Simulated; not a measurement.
With r²SCAN in a plane-wave PAW code, HgSe in the zinc blende structure (F-43m) relaxes to a = 6.183 Å. Se has 4 nearest neighbours from 2.68 Å (tetrahedral); Hg has 4 nearest neighbours from 2.68 Å (tetrahedral). Its formation energy from the elements is -0.25 eV/atom, with no fitted shifts.

Electronic character: no gap, with almost no states at the Fermi level (zero-gap or semimetallic). Gap from r²SCAN with spin–orbit coupling: none (still zero-gap or semimetallic).

The bulk modulus is 50.1 GPa. The relaxed-ion elastic constants in GPa are C11 = 59.5, C12 = 45.4, C44 = 21.1. The elastic constants imply a Debye temperature near 143 K. The highest mode at Γ lies at 14.3 meV. Bader charges are Se -0.44, Hg +0.44 e.

Measured, for comparison: a (Å) 6.085 [room temperature; 293 K; as given in arXiv:0908.2634] against 6.183; B₀ (GPa) 50.0 [temperature not stated; as given in Cormac Toher, Corey Oses, Jose J. Plata et al., Physical Review Materials (2017), arXiv:1611.05714] against 50.1; K_Hill (GPa) 50.0 [temperature not stated; as given in Cormac Toher, Corey Oses, Jose J. Plata et al., Physical Review Materials (2017), arXiv:1611.05714] against 50.1. The calculation is for a static lattice.

The cell was relaxed with r²SCAN under the symmetry of its start; of distortions, only those at the zone centre were tested. As this level gives no gap, shear constants depend on the k-mesh and smearing (Fermi–Dirac, 0.1 eV here). The references are the lowest solids computed at this level, not always the standard phases. Spin–orbit coupling is left out wherever it is not named.

Potentials: the later of the program's two PAW sets.
